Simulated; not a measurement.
We consider rock-salt CsF, described by r²SCAN-D4 (plane waves, PAW).

Run with plane-wave cutoff 560 eV, 10×10×10 k mesh, Fermi–Dirac smearing 0.01 eV, scalar-relativistic PAW data made under PBE.

Properties against volume:

```tsv
V (Å³/atom)	P (GPa)	direct gap at Γ (eV)	smallest gap on the k mesh (eV)
25.337	1.93	6.902	6.125
25.876	1.20	6.779	6.160
26.415	0.56	6.661	6.190
26.954	0.00	6.549	6.169
27.493	-0.50	6.441	6.092
28.032	-0.94	6.339	6.016
28.572	-1.33	6.240	5.944
```

The fundamental gap (6.17 eV at the equilibrium volume, with added k points) lies elsewhere than Γ–Γ.

Measured, for comparison: band gap 9.9 eV (temperature not stated, no zero-point or thermal correction, our sources range from 9.90 to 10.00; as tabulated in Aguado et al. (1998), arXiv:cond-mat/9809176).

Spin–orbit coupling is not included.
